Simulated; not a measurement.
**AlH4 (doublet): trial inputs and their diagnosis at distance H2–H3 = 0.846 Å**

2 inputs are run for AlH4 (doublet) as typed; the log has to tell whether the result can be used and what must change.

Program: an electronic-structure code, Gaussian basis. Level of theory: the settings change from run to run. These are calculated values, not measurements.

27 further runs of the same task are left out: 8 for a known fault of the program, 4 for a mislabelled method, 10 that didn't finish, 5 set aside as unsound or not needed.

## Step 1: The geometry

The geometry derives from a PBE0/def2-TZVP stationary point (not a proven minimum). One bond is set to the value named and the two fragments are kept rigid.

5 atoms, charge 0, spin multiplicity 2.

Atoms are counted from 1 here; the program's logs count them from 0.

Bond lengths: Al1–H4 1.595 Å, Al1–H5 1.595 Å, H2–H3 0.846 Å. Angles: H4–Al1–H5 120.0°.

Geometry (Å):

```xyz
5

Al   -0.0573    0.0002   -0.1327
H     0.4513    0.0018    1.9859
H    -0.3940   -0.0100    1.9534
H     0.7359    1.3833   -0.1887
H     0.7402   -1.3801   -0.1992
```

## Step 2: Try 1

Contents of in.yaml:

```yaml
crystal:
  periodic: [false, false, false]
  atoms:
    - {symbol: Al, position_ang: [-0.057283, 0.000183, -0.132669]}
    - {symbol: H, position_ang: [0.451306, 0.001838, 1.985871]}
    - {symbol: H, position_ang: [-0.393989, -0.009982, 1.953437]}
    - {symbol: H, position_ang: [0.735885, 1.383346, -0.188698]}
    - {symbol: H, position_ang: [0.740196, -1.380093, -0.199191]}
basis:
  gaussian: {orbitals: STO-3G}
magnetization: {spin_polarized: false, initial_magnetization: 1}
correlation: {method: fic_mrcisd_q, electrons: outside_noble_gas, active_space: {window: {electrons: 1, orbitals: 2}, states: [{multiplicity: 2, weights: [0.5, 1, 0.5]}], root: 2}}
```

Run with:

```bash
> dft run in.yaml --threads 1 --pin off --events-out ev --progress --plain --max-ram 2393MiB
```

Standard output:

```text
Functional definition: HF
  name "HF"
  cite "Fock, Z. Phys. 61, 126 (1930) doi:10.1007/BF01340294"
  parent pbe
  exchange = exact_x
  correlation = 0
200 factors; integrals over basis functions are off by at most 3.5e-8 eV
mean field evaluation 1: about -6561.4272 eV, gradient 9.6e0 eV
mean field evaluation 2: about -6561.4320 eV, gradient 9.5e0 eV
mean field evaluation 4: about -6562.4143 eV, gradient 6.5e-1 eV
mean field evaluation 8: about -6562.4202 eV, gradient 5.8e-5 eV
mean field -6562.42017378 eV, -241.1644932184 hartree, gradient 8.2e-7 eV, S^2 0.750000; 0 other end points of the search recorded, 0 dependent functions left out
reference -6562.42017378 eV, -241.1644932184 hartree; 9, 8 occupied and 4, 5 virtual orbitals, 200 factors
Error: 3 states are sought, and the space of determinants holds 2 states of this symmetry and spin
```

Wall time 0.06 s (1 thread of Arm Neoverse V1, shared host).

What is wrong: The run stopped with an error. It says: «3 states are sought, and the space of determinants holds 2 states of this symmetry and spin». Cure: ask for fewer states or enlarge the space.

## Step 3: Try 2

Contents of in.yaml:

```yaml
crystal:
  periodic: [false, false, false]
  atoms:
    - {symbol: Al, position_ang: [-0.057283, 0.000183, -0.132669]}
    - {symbol: H, position_ang: [0.451306, 0.001838, 1.985871]}
    - {symbol: H, position_ang: [-0.393989, -0.009982, 1.953437]}
    - {symbol: H, position_ang: [0.735885, 1.383346, -0.188698]}
    - {symbol: H, position_ang: [0.740196, -1.380093, -0.199191]}
basis:
  gaussian: {orbitals: cc-pVDZ}
magnetization: {spin_polarized: false, initial_magnetization: 1}
correlation: {method: fic_mrcisd_q, electrons: outside_noble_gas, active_space: {window: {electrons: 3, orbitals: 3}, places: [1, 2]}}
accuracy: high
```

Same command.

Standard output:

```text
Error: invalid value for `correlation.active_space`: name one of window, places and ras
```

It took 0.03 s on 1 thread of Arm Neoverse V1, shared host.

**Diagnosis.** The run was refused. The active space is defined twice. To mend it, keep one definition.

## Step 4: Summary

```
try                  level                ended                                                                                        cause    time
  1   MRCISD+Q(1,2)/STO-3G  stopped by an error  3 states are sought, and the space of determinants holds 2 states of this symmetry and spin  0.06 s
  2  MRCISD+Q(3,3)/cc-pVDZ              refused                                                            the active space is defined twice  0.03 s
```

1 stopped by an error, 1 refused.
